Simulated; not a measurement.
A calculation on rock-salt AgBr returned lattice constant a 5.674 Å, bulk modulus 52.3 GPa, cohesive energy 2.62 eV/atom.

For reference: lattice constant a 5.772 Å (measured, temperature not stated, no zero-point or thermal correction; as tabulated in Jana et al. (2018), arXiv:1803.03840); bulk modulus 43.8 GPa (measured, 195 K, not corrected to a static lattice; as tabulated in Jochym and Parlinski (2001), arXiv:1301.6254).

### Question
Which level of theory produced these numbers?
A. HSE06
B. PBEsol
C. revPBE
D. BLYP

### Answer
B, PBEsol

The others give: revPBE 5.949 Å, 30.4 GPa, 1.94 eV/atom; HSE06 5.830 Å, 38.6 GPa, 2.28 eV/atom; BLYP 6.009 Å, 31.1 GPa, 1.93 eV/atom.

Unless a cell is named, each level is at its own relaxed cell (BLYP 27.12, HSE06 24.77, PBEsol 22.84, revPBE 26.31 Å³/atom).

Caveats: BLYP's cell volume is over a tenth larger than the measured one, in the same rock-salt structure: this functional overestimates the volume here. The program's density-functional and Hartree–Fock values are scalar-relativistic unless marked +SOC, with PAW data made under PBE.
